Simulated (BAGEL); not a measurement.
**B3LYP/6-31G(d) (density fitting with qzvpp-jkfit, Cartesian functions) run of N2O (nitrous oxide)**

Wanted: the energy of N2O (nitrous oxide). 

The results are computed with BAGEL 1.2.2.

6 further runs of the same task are left out: 2 that didn't finish, 4 set aside as unsound or not needed.

## (1) The structure to begin with

The species is N2O (3 atoms), meant as a singlet with charge 0. SMILES: `N#[N+][O-]`. Geometry: relaxed at PBE0-D4/def2-TZVP.

Bond lengths: N1–N2 1.118 Å, N2–O3 1.174 Å. Angles: N1–N2–O3 180.0°.

## (2) The energy at B3LYP/6-31G(d) (density fitting with qzvpp-jkfit, Cartesian functions)

File input.json:

```json
{ "bagel" : [

{
  "title" : "molecule",
  "basis" : "6-31gs.json",
  "df_basis" : "qzvpp-jkfit",
  "cartesian" : true,
  "geometry" : [
    { "atom" : "N", "xyz" : [ -0.96697286,  1.89218277, -0.31728502 ] },
    { "atom" : "N", "xyz" : [ -0.01587370,  0.03118048, -0.00529123 ] },
    { "atom" : "O", "xyz" : [  0.98284656, -1.92336325,  0.32257625 ] }
  ]
},
{ "title" : "ks", "xc_func" : "b3lyp" },
{ "title" : "print", "file" : "orbitals.molden", "orbitals" : true }

]}
```

The basis set 6-31G* is read from a file made from the Basis Set Exchange's data (not shown).

Started as:

```
$ BAGEL_NUM_THREADS=1 BAGEL input.json > input.out
```

What values should one expect? Wanted: total energy; dipole moment; HOMO energy; LUMO energy; HOMO–LUMO gap.

Answer, from the run:

At B3LYP/6-31G* (density fitting with qzvpp-jkfit, Cartesian functions):

| quantity | value |
| --- | --- |
| total energy | -184.65907 Eh |
| dipole moment | 0.04 D |
| HOMO energy | -9.32 eV |
| LUMO energy | -0.22 eV |
| HOMO–LUMO gap | 9.10 eV |

Experiment gives 0.17 D for the dipole moment (NIST CCCBDB), so the computed value is 0.13 D (77 %) too low.

**Sources of the measured values.**

NIST CCCBDB quotes, for the gas: dipole moment 0.17 D.

Run time: the BAGEL run behind this (3 atoms in its input) took 2.5 s of wall time on one thread of Intel Xeon Platinum 8488C (Sapphire Rapids). The host was shared with other jobs.
